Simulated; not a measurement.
# The cluster CuO2−: single points with varied inputs

Aim: run the cluster CuO2− under a spread of inputs, and see what each costs and gives.

Program: an electronic-structure code, Gaussian basis. Level of theory: the settings change from run to run. These are calculated values, not measurements.

1 further run of the same task is left out (it didn't finish). Runs told in other sessions of the task aren't counted.

## Step 1: The molecule

The structure was relaxed beforehand with r2SCAN-D4 in a triple-zeta def2 set.

3 atoms, charge -1, spin multiplicity 1.

Atoms are counted from 1 here; the program's logs count them from 0.

Bond lengths: Cu1–O2 1.681 Å, Cu1–O3 1.681 Å. Angles: O2–Cu1–O3 166.3°.

## Step 2: BLYP/cc-pVTZ-DK

This run has coordinates scaled by 1.12.

in.yaml reads:

```yaml
crystal:
  periodic: [false, false, false]
  atoms:
    - {symbol: Cu, position_ang: [-0.041063, 0.039283, -0.138060]}
    - {symbol: O, position_ang: [1.353304, -1.120914, -0.640690]}
    - {symbol: O, position_ang: [-1.312240, 1.081642, 0.778750]}
basis:
  gaussian: {orbitals: cc-pVTZ-DK}
total_charge: -1
hamiltonian: {xc: {name: BLYP}}
scf: {omitted_lower_state_checks: [starts]}
output: {forces: true}
```

Launch:

```bash
dft run in.yaml --threads 4 --pin off --events-out ev --progress --plain --max-ram 3916MiB
```

Output:

```text
Functional definition: BLYP
  name "BLYP"
  cite "Becke, Phys. Rev. A 38, 3098 (1988) doi:10.1103/PhysRevA.38.3098"
  cite "Lee, Yang & Parr, Phys. Rev. B 37, 785 (1988) doi:10.1103/PhysRevB.37.785"
  parameter beta = 0.0042
  parameter a = 0.04918
  parameter b = 0.132
  parameter c = 0.2533
  parameter d = 0.349
  exchange = b88_x(beta = beta)
  correlation = lyp_c(a = a, b = b, c = c, d = d)
these checks for a lower state are left out or cut short: starts
866 factors; their error is unknown
mean field evaluation 1: about -48598.0536 eV, gradient 5.1e2 eV
mean field evaluation 2: about -46735.7622 eV, gradient 1.4e3 eV
mean field evaluation 4: about -48547.0525 eV, gradient 7.5e2 eV
mean field evaluation 8: about -49124.2872 eV, gradient 4.2e1 eV
mean field evaluation 16: about -49130.1927 eV, gradient 2.4e-2 eV
mean field evaluation 32: about -49130.1936 eV, gradient 2.5e-8 eV
mean field -49130.19356044 eV, -1805.5013117049 hartree, gradient 2.5e-8 eV, S^2 0.000000; 0 other end points of the search recorded, 0 dependent functions left out
the calculation of the forces begins
reference -49130.19384456 eV, -1805.5013221462 hartree; 23, 23 occupied and 105, 105 virtual orbitals, 866 factors
Total energy: -49130.19384456 eV, -1805.5013221462 hartree
Relativity: scalar
Atom 0 at    -0.041063     0.039283    -0.138060 Å, force     0.252344    -0.241381     0.848426 eV/Å
Atom 1 at     1.353304    -1.120914    -0.640690 Å, force    -2.160897     1.801997     0.659307 eV/Å
Atom 2 at    -1.312240     1.081642     0.778750 Å, force     1.908553    -1.560616    -1.507733 eV/Å
Dipole moment:    -0.037706     0.036068    -0.126774 e Å
Checks for a lower state left out: starts
```

It took 3 s on 4 threads of Arm Neoverse V1, shared host.

Largest force 2.890 eV/Å.

## Step 3: rPW86-PBE/6-31G

in.yaml reads:

```yaml
crystal:
  periodic: [false, false, false]
  atoms:
    - {symbol: Cu, position_ang: [-0.036664, 0.035074, -0.123268]}
    - {symbol: O, position_ang: [1.208307, -1.000816, -0.572044]}
    - {symbol: O, position_ang: [-1.171643, 0.965752, 0.695312]}
basis:
  gaussian: {orbitals: 6-31G}
total_charge: -1
hamiltonian: {xc: {name: rPW86-PBE}}
output: {forces: true}
```

The command is unchanged.

Output (excerpt; [...] marks lines left out):

```text
Functional definition: rPW86-PBE
  name "rPW86-PBE"
  cite "Murray, Lee & Langreth, J. Chem. Theory Comput. 5, 2754 (2009) doi:10.1021/ct900365q"
  cite "Perdew, Burke & Ernzerhof, Phys. Rev. Lett. 77, 3865 (1996) doi:10.1103/PhysRevLett.77.3865"
  parent pbe
[...]
549 factors; their error is unknown
[...]
mean field -48753.44938670 eV, -1791.6562186865 hartree, gradient 5.2e-6 eV, S^2 0.000000; 10 other end points of the search recorded, 0 dependent functions left out
[...]
reference -48753.44948009 eV, -1791.6562221183 hartree; 23, 23 occupied and 24, 24 virtual orbitals, 549 factors
Total energy: -48753.44948009 eV, -1791.6562221183 hartree
Atom 0 at    -0.036664     0.035074    -0.123268 Å, force    -0.045707     0.043721    -0.153674 eV/Å
Atom 1 at     1.208307    -1.000816    -0.572044 Å, force     0.283096    -0.236901    -0.061746 eV/Å
Atom 2 at    -1.171643     0.965752     0.695312 Å, force    -0.237389     0.193180     0.215420 eV/Å
Dipole moment:    -0.028409     0.027175    -0.095516 e Å
```

It took 5.5 s on 4 threads of Arm Neoverse V1, shared host.

Largest force 0.374 eV/Å.

## Step 4: wB97/aug-cc-pVDZ

Set apart from the defaults: charge -2, multiplicity 2, coordinates scaled by 1.05, a point charge of 2.00 e beside it.

in.yaml reads:

```yaml
crystal:
  periodic: [false, false, false]
  atoms:
    - {symbol: Cu, position_ang: [-0.038497, 0.036828, -0.129431]}
    - {symbol: O, position_ang: [1.268722, -1.050856, -0.600647]}
    - {symbol: O, position_ang: [-1.230225, 1.014039, 0.730078]}
basis:
  gaussian: {orbitals: aug-cc-pVDZ, point_charges: [{charge: 2.00, position_ang: [4.892, -0.196, 0.646]}]}
total_charge: -2
magnetization: {spin_polarized: true, initial_magnetization: 1}
hamiltonian: {xc: {name: wB97}}
scf: {omitted_lower_state_checks: [starts]}
output: {forces: true}
```

Launched as before.

Output (excerpt; [...] marks lines left out):

```text
Functional definition: wB97
  name "wB97"
  cite "Chai & Head-Gordon, J. Chem. Phys. 128, 084106 (2008) doi:10.1063/1.2834918"
  cite "Becke, J. Chem. Phys. 107, 8554 (1997) doi:10.1063/1.475007"
[...]
  # The coefficients of nought are those of the uniform gas.
[...]
      + integral(e_c_pw_opposite_spin*poly(b97_u_opposite, 1, cos1, cos2, cos3, cos4))
[...]
906 factors; their error is unknown
279 factors; integrals over basis functions are off by at most 3.1e-5 eV
[...]
mean field -48750.40773289 eV, -1791.5444399706 hartree, gradient 6.7e-8 eV, S^2 1.775867; 0 other end points of the search recorded, 0 dependent functions left out
[...]
reference -48750.40773417 eV, -1791.5444400174 hartree; 24, 23 occupied and 81, 82 virtual orbitals, 906 factors
Total energy: -48750.40773417 eV, -1791.5444400174 hartree
Atom 0 at    -0.038497     0.036828    -0.129431 Å, force     1.692466    -0.548640     0.572689 eV/Å
Atom 1 at     1.268722    -1.050856    -0.600647 Å, force     1.181590     1.117960     0.702789 eV/Å
Atom 2 at    -1.230225     1.014039     0.730078 Å, force     0.316968    -0.181816    -0.426524 eV/Å
Dipole moment:    -3.675432     0.253629    -0.560020 e Å
Checks for a lower state left out: starts
```

Run time: 30 s. Hardware: 4 threads of Arm Neoverse V1, shared host.

Largest force 1.869 eV/Å, ⟨S²⟩ 1.776. The spin excess of 1.03 shows a contaminated determinant.

## Step 5: revPBE0/def2-SVP

Options: atoms shaken by 0.03 Å, density fitting with def2-universal-jkfit, D3(BJ) with three-body dispersion, the search for lower states set to full.

in.yaml reads:

```yaml
crystal:
  periodic: [false, false, false]
  atoms:
    - {symbol: Cu, position_ang: [-0.004272, 0.009558, -0.133309]}
    - {symbol: O, position_ang: [1.231955, -1.022223, -0.569714]}
    - {symbol: O, position_ang: [-1.196102, 0.982910, 0.671738]}
basis:
  gaussian: {orbitals: def2-SVP, fitting: {mean_field: def2-universal-jkfit}}
total_charge: -1
hamiltonian: {xc: {name: revPBE0}, dispersion: d3bjatm}
scf: {lower_state_search: full}
output: {forces: true}
```

Launched as before.

Output (excerpt; [...] marks lines left out):

```text
Functional definition: revPBE0
  name "revPBE0"
  cite "Zhang & Yang, Phys. Rev. Lett. 80, 890 (1998) doi:10.1103/PhysRevLett.80.890"
  cite "Adamo & Barone, J. Chem. Phys. 110, 6158 (1999) doi:10.1063/1.478522"
  cite "Perdew, Burke & Ernzerhof, Phys. Rev. Lett. 77, 3865 (1996) doi:10.1103/PhysRevLett.77.3865"
[...]
418 factors; integrals over basis functions are off by at most 9.6e-2 eV
[...]
mean field -48715.41811936 eV, -1790.2585953901 hartree, gradient 2.9e-6 eV, S^2 0.000000; 6 other end points of the search recorded, 0 dependent functions left out
[...]
reference -48715.41817875 eV, -1790.2585975725 hartree; 23, 23 occupied and 36, 36 virtual orbitals, 418 factors
Total energy: -48715.48744137 eV, -1790.2611429270 hartree
Atom 0 at    -0.004272     0.009558    -0.133309 Å, force    -1.218040     0.995811     0.803804 eV/Å
Atom 1 at     1.231955    -1.022223    -0.569714 Å, force     0.373386    -0.308866    -0.181610 eV/Å
Atom 2 at    -1.196102     0.982910     0.671738 Å, force     0.844654    -0.686945    -0.622194 eV/Å
Dipole moment:    -0.018825     0.025288    -0.165537 e Å
```

It took 2.8 s on 4 threads of Arm Neoverse V1, shared host.

Largest force 1.767 eV/Å.

## Step 6: The runs in one table

```tsv
level	charge	multiplicity	geometry	functions	energy (eV)	time
BLYP/cc-pVTZ-DK	-1	1	scaled	128	-49130.194	3 s
rPW86-PBE/6-31G	-1	1	relaxed	47	-48753.449	5.5 s
wB97/aug-cc-pVDZ	-2	2	scaled, point charge	105	-48750.408	30 s
revPBE0/def2-SVP	-1	1	shaken	59	-48715.487	2.8 s
```

## Step 7: Summary of results

| quantity | value |
| --- | --- |
| runs | 4 |
| quickest | revPBE0/def2-SVP, 2.8 s |
| slowest | wB97/aug-cc-pVDZ, 30 s |

In words: The runs differ in state or geometry as well as level, so their energies can't be set against each other. wB97/aug-cc-pVDZ took 11 times as long as revPBE0/def2-SVP. At the r2SCAN-D4/def2-TZVPD geometry and in the same state, the sound runs without point charges leave forces up to 0.37 eV/Å (rPW86-PBE/6-31G), against 2.9 eV/Å where the atoms were moved.
